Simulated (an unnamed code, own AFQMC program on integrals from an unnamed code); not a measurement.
# CH₂Si (singlet): quantum Monte Carlo beside coupled cluster at scale of all distances = 2.430, cc-pVDZ, part 2 of 3

unnamed code, Gaussian basis, and an in-house AFQMC program on its integrals; all values are calculated; cc-pVDZ, frozen cores.

### 12 CCSDT(Q) on UHF

The input, in.yaml:

```yaml
crystal:
  periodic: [false, false, false]
  atoms:
    - {symbol: Si, position_ang: [0.000000, 0.000000, 1.141272]}
    - {symbol: C, position_ang: [0.000000, 0.000000, -3.170882]}
    - {symbol: H, position_ang: [0.000000, 3.089210, 2.991911]}
    - {symbol: H, position_ang: [0.000000, -3.089210, 2.991911]}
basis:
  gaussian: {orbitals: cc-pVDZ}
magnetization: {spin_polarized: true, initial_magnetization: 0}
correlation: {method: ccsdt_q, electrons: outside_noble_gas}
```

Command:

```console
> dft run in.yaml --threads 1 --pin off --events-out ev --progress --plain --max-ram 1382MiB
```

Standard output:

```text
Functional definition: HF
  name "HF"
  cite "Fock, Z. Phys. 61, 126 (1930) doi:10.1007/BF01340294"
  parent pbe
  exchange = exact_x
  correlation = 0
694 factors; integrals over basis functions are off by at most 1.4e-7 eV
mean field evaluation 1: about -8897.1102 eV, gradient 1.5e1 eV
mean field evaluation 2: about -8897.1104 eV, gradient 1.5e1 eV
mean field evaluation 4: about -8904.1719 eV, gradient 4.2e0 eV
mean field evaluation 8: about -8904.4381 eV, gradient 2.1e-1 eV
mean field evaluation 16: about -8905.0091 eV, gradient 3.6e0 eV
mean field evaluation 32: about -8912.0694 eV, gradient 3.1e-2 eV
mean field evaluation 64: about -8912.0761 eV, gradient 4.4e-5 eV
mean field evaluation 96: about -8911.7174 eV, gradient 3.0e-3 eV
mean field evaluation 128: about -8911.7230 eV, gradient 6.0e-1 eV
mean field evaluation 160: about -8912.7165 eV, gradient 3.3e-3 eV
mean field evaluation 192: about -8903.2327 eV, gradient 7.2e0 eV
mean field evaluation 224: about -8912.2727 eV, gradient 2.3e-6 eV
mean field evaluation 256: about -8912.3898 eV, gradient 4.6e-2 eV
mean field evaluation 288: about -8912.3566 eV, gradient 1.1e-6 eV
mean field evaluation 320: about -8912.3525 eV, gradient 4.8e-1 eV
mean field evaluation 352: about -8912.3872 eV, gradient 2.5e-1 eV
mean field evaluation 384: about -8912.3566 eV, gradient 3.6e-2 eV
mean field evaluation 416: about -8912.3375 eV, gradient 3.1e-2 eV
mean field evaluation 448: about -8912.3528 eV, gradient 7.4e-2 eV
mean field evaluation 480: about -8912.3021 eV, gradient 4.0e-1 eV
mean field evaluation 512: about -8912.3204 eV, gradient 7.4e-5 eV
mean field evaluation 544: about -8912.2745 eV, gradient 4.1e-1 eV
mean field evaluation 576: about -8912.7142 eV, gradient 1.7e-2 eV
mean field evaluation 608: about -8912.6369 eV, gradient 3.5e0 eV
mean field evaluation 640: about -8912.3681 eV, gradient 3.0e-1 eV
mean field evaluation 672: about -8912.6499 eV, gradient 1.3e-1 eV
mean field evaluation 704: about -8912.7115 eV, gradient 6.5e-2 eV
mean field evaluation 736: about -8912.6923 eV, gradient 1.1e-1 eV
mean field evaluation 768: about -8910.6481 eV, gradient 3.5e0 eV
mean field evaluation 800: about -8912.3112 eV, gradient 4.3e-2 eV
mean field evaluation 832: about -8912.3480 eV, gradient 4.8e-2 eV
mean field evaluation 864: about -8912.4292 eV, gradient 4.2e0 eV
mean field evaluation 896: about -8912.6511 eV, gradient 1.0e-2 eV
mean field evaluation 928: about -8912.6481 eV, gradient 4.7e-4 eV
mean field evaluation 960: about -8912.6584 eV, gradient 1.3e-2 eV
mean field evaluation 992: about -8912.6669 eV, gradient 1.0e-1 eV
mean field evaluation 1024: about -8912.6488 eV, gradient 3.0e-2 eV
mean field evaluation 1056: about -8912.3700 eV, gradient 2.9e-2 eV
mean field evaluation 1088: about -8912.2644 eV, gradient 3.2e0 eV
mean field evaluation 1120: about -8912.2984 eV, gradient 5.4e-2 eV
mean field evaluation 1152: about -8912.3204 eV, gradient 1.8e-2 eV
mean field evaluation 1184: about -8912.3151 eV, gradient 1.3e-1 eV
mean field evaluation 1216: about -8912.0545 eV, gradient 1.7e-1 eV
mean field evaluation 1248: about -8912.0524 eV, gradient 4.6e-2 eV
mean field evaluation 1280: about -8912.0761 eV, gradient 4.8e-3 eV
mean field evaluation 1312: about -8912.0659 eV, gradient 9.0e-2 eV
mean field evaluation 1344: about -8912.0390 eV, gradient 1.1e0 eV
mean field evaluation 1376: about -8911.7033 eV, gradient 2.7e-2 eV
mean field evaluation 1408: about -8911.7144 eV, gradient 6.2e-4 eV
mean field evaluation 1440: about -8911.6816 eV, gradient 2.3e-2 eV
mean field evaluation 1472: about -8911.6405 eV, gradient 4.6e-2 eV
mean field evaluation 1504: about -8911.6191 eV, gradient 1.8e0 eV
mean field evaluation 1536: about -8911.7238 eV, gradient 3.4e-2 eV
mean field evaluation 1568: about -8911.6992 eV, gradient 1.4e-1 eV
mean field evaluation 1600: about -8911.7057 eV, gradient 3.8e-1 eV
mean field evaluation 1632: about -8911.7187 eV, gradient 8.6e-3 eV
mean field evaluation 1664: about -8911.7142 eV, gradient 4.3e-1 eV
mean field evaluation 1696: about -8911.6499 eV, gradient 3.4e-2 eV
mean field evaluation 1728: about -8911.6385 eV, gradient 9.3e-2 eV
mean field evaluation 1760: about -8911.7195 eV, gradient 2.1e-2 eV
mean field evaluation 1792: about -8911.5995 eV, gradient 1.6e0 eV
mean field evaluation 1824: about -8911.7187 eV, gradient 1.6e-2 eV
mean field evaluation 1856: about -8911.6927 eV, gradient 3.2e-2 eV
mean field evaluation 1888: about -8911.7149 eV, gradient 1.7e0 eV
mean field evaluation 1920: about -8911.6083 eV, gradient 6.9e-2 eV
mean field evaluation 1952: about -8910.9665 eV, gradient 4.5e-1 eV
mean field evaluation 1984: about -8910.9672 eV, gradient 1.1e-1 eV
mean field evaluation 2016: about -8910.9803 eV, gradient 3.1e-4 eV
mean field evaluation 2048: about -8910.9757 eV, gradient 9.6e-2 eV
mean field evaluation 2080: about -8910.3132 eV, gradient 7.3e-2 eV
mean field evaluation 2112: about -8910.2542 eV, gradient 3.9e-1 eV
mean field evaluation 2144: about -8910.3197 eV, gradient 1.4e-2 eV
mean field evaluation 2176: about -8912.3232 eV, gradient 5.0e-3 eV
mean field evaluation 2208: about -8912.0034 eV, gradient 2.1e-3 eV
mean field evaluation 2240: about -8912.0404 eV, gradient 1.5e-2 eV
mean field evaluation 2272: about -8912.0789 eV, gradient 2.8e-1 eV
mean field evaluation 2304: about -8912.3005 eV, gradient 3.2e-2 eV
mean field evaluation 2336: about -8910.9941 eV, gradient 9.8e-2 eV
mean field evaluation 2368: about -8910.9178 eV, gradient 4.8e-1 eV
mean field evaluation 2400: about -8910.1976 eV, gradient 1.4e-1 eV
mean field evaluation 2432: about -8912.6670 eV, gradient 7.0e-3 eV
mean field evaluation 2464: about -8912.6670 eV, gradient 4.0e-3 eV
mean field evaluation 2496: about -8912.3495 eV, gradient 3.2e-2 eV
mean field evaluation 2528: about -8912.3619 eV, gradient 5.6e-1 eV
mean field evaluation 2560: about -8912.2918 eV, gradient 1.6e-4 eV
mean field evaluation 2592: about -8912.2342 eV, gradient 6.4e-3 eV
mean field evaluation 2624: about -8912.0699 eV, gradient 3.5e-1 eV
mean field evaluation 2656: about -8911.9951 eV, gradient 1.4e0 eV
mean field evaluation 2688: about -8911.6730 eV, gradient 1.0e-1 eV
mean field evaluation 2720: about -8912.7093 eV, gradient 1.9e-2 eV
mean field evaluation 2752: about -8912.3177 eV, gradient 2.0e-2 eV
mean field evaluation 2784: about -8912.0382 eV, gradient 2.3e-2 eV
mean field evaluation 2816: about -8911.6448 eV, gradient 2.4e-2 eV
mean field -8912.71647095 eV, -327.5362890513 hartree, gradient 3.3e-9 eV, S^2 2.996534; 93 other end points of the search recorded, 0 dependent functions left out
determinant -8912.71647095 eV, -327.5362890513 hartree, with singles and doubles -8916.46723291 eV, -327.6741270110 hartree
determinant -8912.71146566 eV, -327.5361051104 hartree, with singles and doubles -8916.46362937 eV, -327.6739945832 hartree
determinant -8912.69426284 eV, -327.5354729184 hartree, with singles and doubles -8916.44709152 eV, -327.6733868286 hartree
determinant -8912.66696435 eV, -327.5344697171 hartree, with singles and doubles -8916.42086008 eV, -327.6724228409 hartree
determinant -8912.65397791 eV, -327.5339924742 hartree, with singles and doubles -8916.41186636 eV, -327.6720923276 hartree
determinant -8912.65112077 eV, -327.5338874765 hartree, with singles and doubles -8916.39669519 eV, -327.6715347976 hartree
determinant -8912.64814866 eV, -327.5337782533 hartree, with singles and doubles -8916.40668231 eV, -327.6719018174 hartree
determinant -8912.64620475 eV, -327.5337068161 hartree, with singles and doubles -8916.39222207 eV, -327.6713704132 hartree
determinant -8912.62393964 eV, -327.5328885881 hartree, with singles and doubles -8916.37215919 eV, -327.6706331161 hartree
determinant -8912.38982444 eV, -327.5242850134 hartree, with singles and doubles -8916.12130121 eV, -327.6614142553 hartree
determinant -8912.38882931 eV, -327.5242484429 hartree, with singles and doubles -8916.12038717 eV, -327.6613806651 hartree
determinant -8912.37004063 eV, -327.5235579717 hartree, with singles and doubles -8916.09477570 eV, -327.6604394608 hartree
determinant -8912.36976965 eV, -327.5235480136 hartree, with singles and doubles -8916.09540884 eV, -327.6604627282 hartree
determinant -8912.35660231 eV, -327.5230641228 hartree, with singles and doubles -8916.08724236 eV, -327.6601626157 hartree
determinant -8912.34962059 eV, -327.5228075493 hartree, with singles and doubles -8916.08444349 eV, -327.6600597593 hartree
determinant -8912.34505725 eV, -327.5226398493 hartree, with singles and doubles -8916.07928687 eV, -327.6598702569 hartree
determinant -8912.32317748 eV, -327.5218357827 hartree, with singles and doubles -8916.05198931 eV, -327.6588670902 hartree
determinant -8912.32039189 eV, -327.5217334142 hartree, with singles and doubles -8916.04395715 eV, -327.6585719136 hartree
determinant -8912.31714744 eV, -327.5216141830 hartree, with singles and doubles -8916.04672170 eV, -327.6586735090 hartree
determinant -8912.30750802 eV, -327.5212599408 hartree, with singles and doubles -8916.03393654 eV, -327.6582036631 hartree
determinant -8912.30056775 eV, -327.5210048904 hartree, with singles and doubles -8916.02954271 eV, -327.6580421926 hartree
determinant -8912.29178039 eV, -327.5206819611 hartree, with singles and doubles -8916.02155788 eV, -327.6577487556 hartree
determinant -8912.27269762 eV, -327.5199806823 hartree, with singles and doubles -8916.00192899 eV, -327.6570274072 hartree
determinant -8912.27161461 eV, -327.5199408823 hartree, with singles and doubles -8916.00051810 eV, -327.6569755581 hartree
determinant -8912.24371575 eV, -327.5189156179 hartree, with singles and doubles -8915.97902557 eV, -327.6561857220 hartree
determinant -8912.23770378 eV, -327.5186946821 hartree, with singles and doubles -8915.97378103 eV, -327.6559929888 hartree
determinant -8912.23417685 eV, -327.5185650699 hartree, with singles and doubles -8915.96571593 eV, -327.6556966020 hartree
determinant -8912.07960619 eV, -327.5128847031 hartree, with singles and doubles -8915.96923562 eV, -327.6558259481 hartree
determinant -8912.07864271 eV, -327.5128492957 hartree, with singles and doubles -8915.96927175 eV, -327.6558272759 hartree
determinant -8912.07609899 eV, -327.5127558158 hartree, with singles and doubles -8915.97907269 eV, -327.6561874536 hartree
determinant -8912.07608612 eV, -327.5127553428 hartree, with singles and doubles -8915.97903909 eV, -327.6561862189 hartree
determinant -8912.07145775 eV, -327.5125852534 hartree, with singles and doubles -8915.98186855 eV, -327.6562901996 hartree
determinant -8912.07143237 eV, -327.5125843208 hartree, with singles and doubles -8915.98188441 eV, -327.6562907825 hartree
determinant -8912.04044116 eV, -327.5114454145 hartree, with singles and doubles -8915.96328107 eV, -327.6556071224 hartree
determinant -8912.03433927 eV, -327.5112211744 hartree, with singles and doubles -8915.95958128 eV, -327.6554711576 hartree
determinant -8912.03120394 eV, -327.5111059529 hartree, with singles and doubles -8915.95060070 eV, -327.6551411274 hartree
determinant -8912.03119104 eV, -327.5111054791 hartree, with singles and doubles -8915.95068734 eV, -327.6551443115 hartree
determinant -8912.00956028 eV, -327.5103105634 hartree, with singles and doubles -8915.92299555 eV, -327.6541266567 hartree
determinant -8912.00344725 eV, -327.5100859135 hartree, with singles and doubles -8915.91991982 eV, -327.6540136257 hartree
determinant -8911.73644065 eV, -327.5002736020 hartree, with singles and doubles -8915.58516713 eV, -327.6417116912 hartree
determinant -8911.73641480 eV, -327.5002726519 hartree, with singles and doubles -8915.58513615 eV, -327.6417105528 hartree
determinant -8911.71878735 eV, -327.4996248550 hartree, with singles and doubles -8915.60270174 eV, -327.6423560764 hartree
determinant -8911.71439299 eV, -327.4994633653 hartree, with singles and doubles -8915.59657505 eV, -327.6421309245 hartree
determinant -8911.71391657 eV, -327.4994458571 hartree, with singles and doubles -8915.60572531 eV, -327.6424671903 hartree
determinant -8911.71129091 eV, -327.4993493662 hartree, with singles and doubles -8915.59821541 eV, -327.6421912067 hartree
determinant -8911.70077344 eV, -327.4989628561 hartree, with singles and doubles -8915.58959962 eV, -327.6418745825 hartree
determinant -8911.69964649 eV, -327.4989214417 hartree, with singles and doubles -8915.59521266 eV, -327.6420808579 hartree
determinant -8911.69448168 eV, -327.4987316383 hartree, with singles and doubles -8915.58120654 eV, -327.6415661425 hartree
determinant -8911.67937826 eV, -327.4981765978 hartree, with singles and doubles -8915.57731582 eV, -327.6414231611 hartree
determinant -8911.64788919 eV, -327.4970193957 hartree, with singles and doubles -8915.54089522 eV, -327.6400847286 hartree
determinant -8911.63993456 eV, -327.4967270687 hartree, with singles and doubles -8915.53805068 eV, -327.6399801939 hartree
determinant -8911.60833723 eV, -327.4955658883 hartree, with singles and doubles -8915.51396177 eV, -327.6390949427 hartree
determinant -8910.99431246 eV, -327.4730008942 hartree, with singles and doubles -8915.30834657 eV, -327.6315387236 hartree
determinant -8910.98027755 eV, -327.4724851206 hartree, with singles and doubles -8915.29540803 eV, -327.6310632407 hartree
determinant -8910.95210713 eV, -327.4714498769 hartree, with singles and doubles -8915.29485270 eV, -327.6310428328 hartree
determinant -8910.91676378 eV, -327.4701510325 hartree, with singles and doubles -8915.26858379 eV, -327.6300774680 hartree
determinant -8910.91671838 eV, -327.4701493640 hartree, with singles and doubles -8915.26856811 eV, -327.6300768921 hartree
determinant -8910.32799225 eV, -327.4485140779 hartree, with singles and doubles -8914.78484743 eV, -327.6123004847 hartree
determinant -8910.31966872 eV, -327.4482081938 hartree, with singles and doubles -8914.81384670 eV, -327.6133661884 hartree
determinant -8910.19241712 eV, -327.4435317836 hartree, with singles and doubles -8914.73347573 eV, -327.6104126097 hartree
determinant -8912.71647095 eV, -327.5362890513 hartree, with singles and doubles -8916.46929856 eV, -327.6742029221 hartree
determinant -8912.71146566 eV, -327.5361051104 hartree, with singles and doubles -8916.46593479 eV, -327.6740793058 hartree
determinant -8912.69426284 eV, -327.5354729184 hartree, with singles and doubles -8916.44875226 eV, -327.6734478595 hartree
determinant -8912.66696435 eV, -327.5344697171 hartree, with singles and doubles -8916.42306923 eV, -327.6725040254 hartree
determinant -8912.65397791 eV, -327.5339924742 hartree, with singles and doubles -8916.41439163 eV, -327.6721851298 hartree
determinant -8912.65112077 eV, -327.5338874765 hartree, with singles and doubles -8916.39635107 eV, -327.6715221513 hartree
determinant -8912.64814866 eV, -327.5337782533 hartree, with singles and doubles -8916.40924276 eV, -327.6719959120 hartree
determinant -8912.64620475 eV, -327.5337068161 hartree, with singles and doubles -8916.39202001 eV, -327.6713629877 hartree
determinant -8912.62393964 eV, -327.5328885881 hartree, with singles and doubles -8916.37192812 eV, -327.6706246244 hartree
determinant -8912.38982444 eV, -327.5242850134 hartree, with singles and doubles -8916.14470305 eV, -327.6622742572 hartree
determinant -8912.38882931 eV, -327.5242484429 hartree, with singles and doubles -8916.14362508 eV, -327.6622346425 hartree
determinant -8912.37004063 eV, -327.5235579717 hartree, with singles and doubles -8916.11365555 eV, -327.6611332827 hartree
determinant -8912.36976965 eV, -327.5235480136 hartree, with singles and doubles -8916.11593506 eV, -327.6612170529 hartree
determinant -8912.35660231 eV, -327.5230641228 hartree, with singles and doubles -8916.11041717 eV, -327.6610142743 hartree
determinant -8912.34962059 eV, -327.5228075493 hartree, with singles and doubles -8916.10733211 eV, -327.6609009005 hartree
determinant -8912.34505725 eV, -327.5226398493 hartree, with singles and doubles -8916.10272989 eV, -327.6607317719 hartree
determinant -8912.32317748 eV, -327.5218357827 hartree, with singles and doubles -8916.07193632 eV, -327.6596001292 hartree
determinant -8912.32039189 eV, -327.5217334142 hartree, with singles and doubles -8916.06153390 eV, -327.6592178473 hartree
determinant -8912.31714744 eV, -327.5216141830 hartree, with singles and doubles -8916.06668793 eV, -327.6594072543 hartree
determinant -8912.30750802 eV, -327.5212599408 hartree, with singles and doubles -8916.05139358 eV, -327.6588451975 hartree
determinant -8912.30056775 eV, -327.5210048904 hartree, with singles and doubles -8916.04508360 eV, -327.6586133097 hartree
determinant -8912.29178039 eV, -327.5206819611 hartree, with singles and doubles -8916.04343805 eV, -327.6585528369 hartree
determinant -8912.27269762 eV, -327.5199806823 hartree, with singles and doubles -8916.02250025 eV, -327.6577833870 hartree
determinant -8912.27161461 eV, -327.5199408823 hartree, with singles and doubles -8916.02133165 eV, -327.6577404418 hartree
determinant -8912.24371575 eV, -327.5189156179 hartree, with singles and doubles -8916.00090664 eV, -327.6569898365 hartree
determinant -8912.23770378 eV, -327.5186946821 hartree, with singles and doubles -8915.99558690 eV, -327.6567943397 hartree
determinant -8912.23417685 eV, -327.5185650699 hartree, with singles and doubles -8915.98708223 eV, -327.6564817989 hartree
determinant -8912.07960619 eV, -327.5128847031 hartree, with singles and doubles -8916.05497635 eV, -327.6589768616 hartree
determinant -8912.07864271 eV, -327.5128492957 hartree, with singles and doubles -8916.05415003 eV, -327.6589464951 hartree
determinant -8912.07609899 eV, -327.5127558158 hartree, with singles and doubles -8916.04230506 eV, -327.6585112003 hartree
determinant -8912.07608612 eV, -327.5127553428 hartree, with singles and doubles -8916.04229283 eV, -327.6585107511 hartree
determinant -8912.07145775 eV, -327.5125852534 hartree, with singles and doubles -8916.03869406 eV, -327.6583784987 hartree
determinant -8912.07143237 eV, -327.5125843208 hartree, with singles and doubles -8916.03866204 eV, -327.6583773219 hartree
determinant -8912.04044116 eV, -327.5114454145 hartree, with singles and doubles -8916.02116196 eV, -327.6577342059 hartree
determinant -8912.03433927 eV, -327.5112211744 hartree, with singles and doubles -8916.01576625 eV, -327.6575359172 hartree
determinant -8912.03120394 eV, -327.5111059529 hartree, with singles and doubles -8916.00355172 eV, -327.6570870413 hartree
determinant -8912.03119104 eV, -327.5111054791 hartree, with singles and doubles -8916.00352794 eV, -327.6570861674 hartree
determinant -8912.00956028 eV, -327.5103105634 hartree, with singles and doubles -8915.97260300 eV, -327.6559496970 hartree
determinant -8912.00344725 eV, -327.5100859135 hartree, with singles and doubles -8915.96725578 eV, -327.6557531904 hartree
determinant -8904.44586050 eV, -327.2323497232 hartree, with singles and doubles -8913.98296176 eV, -327.5828317301 hartree
6 core orbitals not correlated: weight in the atoms' cores, before any rotation towards them, 1.000 or more for the frozen orbitals, at most 0.000 for the correlated occupied ones
[... 1 line left out ...]
second order -2.65277714 eV of doubles, -0.00000000 eV of singles
[... 240 lines left out ...]
Error: SIGTERM received: run cancelled behind 2839 evaluations of the mean field
```

It took 3.2 min on 1 thread of Arm Neoverse V2, shared host.

The run was cut at its time limit; it gives no energy for the table.

[end of part 2 of 3]
